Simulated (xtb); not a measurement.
xtb input (GFN2-xTB):

```bash
xtb mol.xyz --gfn 2 --sp --chrg 1 --uhf 0
```
mol.xyz:
```
10

O      0.33202246     1.26333195     0.22164394
C      0.04689931     0.01703971     0.00188739
N      0.96756786    -0.88784036    -0.18696653
C     -1.39460548    -0.30999386    -0.02027044
H      0.70599867    -1.84972292    -0.35549509
H     -1.87846756     0.29343208    -0.79149716
H     -1.57306342    -1.36514710    -0.20795893
H     -1.83354797    -0.02170943     0.93746522
H      1.95893566    -0.68158913    -0.17512909
H      1.27722700     1.49068828     0.23852760
```

Output:

```
           -------------------------------------------------
          |                Calculation Setup                |
           -------------------------------------------------

           -------------------------------------------------
          |                 G F N 2 - x T B                 |
           -------------------------------------------------

        Reference                      10.1021/acs.jctc.8b01176
      * Hamiltonian:
        H0-scaling (s, p, d)           1.850000    2.230000    2.230000
        zeta-weighting                 0.500000
      * Dispersion:
        s8                             2.700000
        a1                             0.520000
        a2                             5.000000
        s9                             5.000000
      * Repulsion:
        kExp                           1.500000    1.000000
        rExp                           1.000000
      * Coulomb:
        alpha                          2.000000
        third order                    shell-resolved
        anisotropic                    true
        a3                             3.000000
        a5                             4.000000
        cn-shift                       1.200000
        cn-exp                         4.000000
        max-rad                        5.000000

          ...................................................
          :                      SETUP                      :
          :.................................................:
          :  # basis functions                  22          :
          :  # atomic orbitals                  22          :
          :  # shells                           14          :
          :  # electrons                        24          :
          :  max. iterations                   250          :
          :  Hamiltonian                  GFN2-xTB          :
          :  restarted?                      false          :
          :  GBSA solvation                  false          :
          :  PC potential                    false          :
          :  electronic temp.          300.0000000     K    :
          :  accuracy                    1.0000000          :
          :  -> integral cutoff          0.2500000E+02      :
          :  -> integral neglect         0.1000000E-07      :
          :  -> SCF convergence          0.1000000E-05 Eh   :
          :  -> wf. convergence          0.1000000E-03 e    :
          :  Broyden damping             0.4000000          :
          :  net charge                          1          :
          :  unpaired electrons                  0          :
          ...................................................

 iter      E             dE          RMSdq      gap      omega  full diag
   1    -14.0034597 -0.140035E+02  0.439E+00    5.30       0.0  T
   2    -14.0645466 -0.610869E-01  0.255E+00    5.87       1.0  T
   3    -14.0687851 -0.423856E-02  0.143E+00    5.54       1.0  T
   4    -14.0692051 -0.419998E-03  0.274E-01    5.42       1.0  T
   5    -14.0693960 -0.190906E-03  0.109E-01    5.36       1.0  T
   6    -14.0694136 -0.175345E-04  0.338E-02    5.42       1.0  T
   7    -14.0694151 -0.156803E-05  0.144E-02    5.41       2.2  T
   8    -14.0694163 -0.111360E-05  0.315E-03    5.41      10.0  T
   9    -14.0694163 -0.294240E-07  0.715E-04    5.41      44.3  T
  10    -14.0694163 -0.120650E-08  0.201E-04    5.41     157.4  T

   *** convergence criteria satisfied after 10 iterations ***

         #    Occupation            Energy/Eh            Energy/eV
      -------------------------------------------------------------
         1        2.0000           -0.9674201             -26.3248
       ...           ...                  ...                  ...
         6        2.0000           -0.7960970             -21.6629
         7        2.0000           -0.7764634             -21.1286
         8        2.0000           -0.7398664             -20.1328
         9        2.0000           -0.7002235             -19.0541
        10        2.0000           -0.6904718             -18.7887
        11        2.0000           -0.6721978             -18.2914
        12        2.0000           -0.6690947             -18.2070 (HOMO)
        13                         -0.4702109             -12.7951 (LUMO)
        14                         -0.2144222              -5.8347
        15                         -0.1315680              -3.5801
        16                         -0.0991077              -2.6969
        17                         -0.0174380              -0.4745
       ...                                ...                  ...
        22                          0.2980599               8.1106
      -------------------------------------------------------------
                  HL-Gap            0.1988838 Eh            5.4119 eV
             Fermi-level           -0.5696528 Eh          -15.5010 eV

 SCC (total)                   0 d,  0 h,  0 min,  0.002 sec
 SCC setup                      ...        0 min,  0.000 sec (  2.598%)
 Dispersion                     ...        0 min,  0.000 sec (  1.354%)
 classical contributions        ...        0 min,  0.000 sec (  0.549%)
 integral evaluation            ...        0 min,  0.000 sec ( 12.169%)
 iterations                     ...        0 min,  0.001 sec ( 51.557%)
 molecular gradient             ...        0 min,  0.001 sec ( 27.907%)
 printout                       ...        0 min,  0.000 sec (  3.571%)

         :::::::::::::::::::::::::::::::::::::::::::::::::::::
         ::                     SUMMARY                     ::
         :::::::::::::::::::::::::::::::::::::::::::::::::::::
         :: total energy             -13.896666303658 Eh    ::
         :: gradient norm              0.020498792718 Eh/a0 ::
         :: HOMO-LUMO gap              5.411902814023 eV    ::
         ::.................................................::
         :: SCC energy               -14.069414445640 Eh    ::
         :: -> isotropic ES            0.120766458334 Eh    ::
         :: -> anisotropic ES         -0.008898196059 Eh    ::
         :: -> anisotropic XC          0.006529777017 Eh    ::
         :: -> dispersion             -0.003159568292 Eh    ::
         :: repulsion energy           0.172748141982 Eh    ::
         :: add. restraining           0.000000000000 Eh    ::
         :: total charge               1.000000000000 e     ::
         :::::::::::::::::::::::::::::::::::::::::::::::::::::

           -------------------------------------------------
          |                Property Printout                |
           -------------------------------------------------

    * Orbital Energies and Occupations

         #    Occupation            Energy/Eh            Energy/eV
      -------------------------------------------------------------
         1        2.0000           -0.9674201             -26.3248
         2        2.0000           -0.9128620             -24.8402
         3        2.0000           -0.8798809             -23.9428
         4        2.0000           -0.8302365             -22.5919
         5        2.0000           -0.8125973             -22.1119
         6        2.0000           -0.7960970             -21.6629
         7        2.0000           -0.7764634             -21.1286
         8        2.0000           -0.7398664             -20.1328
         9        2.0000           -0.7002235             -19.0541
        10        2.0000           -0.6904718             -18.7887
        11        2.0000           -0.6721978             -18.2914
        12        2.0000           -0.6690947             -18.2070 (HOMO)
        13                         -0.4702109             -12.7951 (LUMO)
        14                         -0.2144222              -5.8347
Note: The following floating-point exceptions are signalling: IEEE_UNDERFLOW_FLAG IEEE_DENORMAL
normal termination of xtb
        15                         -0.1315680              -3.5801
        16                         -0.0991077              -2.6969
        17                         -0.0174380              -0.4745
        18                         -0.0023378              -0.0636
        19                          0.0224466               0.6108
        20                          0.0274849               0.7479
        21                          0.1622852               4.4160
        22                          0.2980599               8.1106
      -------------------------------------------------------------
                  HL-Gap            0.1988838 Eh            5.4119 eV
             Fermi-level           -0.5696528 Eh          -15.5010 eV

     #   Z          covCN         q      C6AA      α(0)
     1   8 O        1.662    -0.253    18.212     5.761
     2   6 C        2.743     0.288    22.122     7.701
     3   7 N        2.635    -0.180    24.899     7.411
     4   6 C        3.756    -0.164    23.740     6.947
     5   1 H        0.860     0.261     0.842     1.438
     6   1 H        0.924     0.157     1.344     1.813
     7   1 H        0.925     0.118     1.629     1.996
     8   1 H        0.924     0.157     1.344     1.813
     9   1 H        0.860     0.248     0.889     1.477
    10   1 H        0.804     0.367     0.549     1.164

 Mol. C6AA /au·bohr⁶  :        623.354310
 Mol. C8AA /au·bohr⁸  :      13312.133223
 Mol. α(0) /au        :         37.520780

Wiberg/Mayer (AO) data.
largest (>0.10) Wiberg bond orders for each atom

 ---------------------------------------------------------------------------
     #   Z sym  total        # sym  WBO       # sym  WBO       # sym  WBO
 ---------------------------------------------------------------------------
     1   8 O    2.353 --     2 C    1.307    10 H    0.836     3 N    0.144
     2   6 C    3.907 --     3 N    1.494     1 O    1.307     4 C    1.057
     3   7 N    3.534 --     2 C    1.494     9 H    0.912     5 H    0.912
                             1 O    0.144
     4   6 C    3.955 --     2 C    1.057     7 H    0.971     8 H    0.919
                             6 H    0.919
     5   1 H    0.932 --     3 N    0.912
     6   1 H    0.975 --     4 C    0.919
     7   1 H    0.986 --     4 C    0.971
     8   1 H    0.975 --     4 C    0.919
     9   1 H    0.938 --     3 N    0.912
    10   1 H    0.865 --     1 O    0.836
 ---------------------------------------------------------------------------

Topologies differ in total number of bonds
Writing topology from bond orders to xtbtopo.mol

molecular dipole:
                 x           y           z       tot (Debye)
 q only:        0.671      -0.619      -0.130
   full:        1.037      -0.697      -0.154       3.201
molecular quadrupole (traceless):
                xx          xy          yy          xz          yz          zz
 q only:        5.904       0.951       0.294      -0.147       1.199      -6.198
  q+dip:        6.670       1.272      -0.086      -0.118       1.191      -6.583
   full:        6.429       1.410      -0.284      -0.075       1.067      -6.145

           -------------------------------------------------
          | TOTAL ENERGY              -13.896666303658 Eh   |
          | GRADIENT NORM               0.020498792718 Eh/α |
          | HOMO-LUMO GAP               5.411902814023 eV   |
           -------------------------------------------------

------------------------------------------------------------------------
------------------------------------------------------------------------
 total:
 SCF:
```

It need not be the lowest isomer of its formula.
